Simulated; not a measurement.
HfN (rock salt, Fm-3m), DFT-PBE with PAW potentials, all energies at zero smearing, with the estimated change up to a 700 eV cutoff added, with one set of potentials and settings (totals compare only within such a set). Cell of 2 atoms (1 Hf, 1 N): -16109.535 eV.

| element | reference phase | E (eV/atom) |
|---|---|---|
| Hf | P6_3/mmc, 2 atoms in the cell | -15722.2087 |
| N | Pa-3, 8 atoms in the cell | -384.0342 |

Formation energy per atom, worked out: (-16109.535 − 1×(-15722.2087) − 1×(-384.0342))/2 = -1.646 eV/atom (-159 kJ per mol of atoms), at 0 K, without zero-point energy or fitted corrections.

Measured, for comparison: ΔH_f (eV/atom) -1.94 [room temperature; 298 K; as given in Rico Friedrich, Stefano Curtarolo, The Journal of Chemical Physics (2024), arXiv:2310.18187] against -1.65. The calculation is for a static lattice.

The cell was relaxed with PBE under the symmetry of its start. No spin polarisation was allowed. The references are the lowest solids computed at this level, not always the standard phases (solids in place of the gases). Scalar-relativistic: spin–orbit coupling is off unless named, which matters more the heavier the elements.

Potentials: the earlier of the program's two PAW sets.
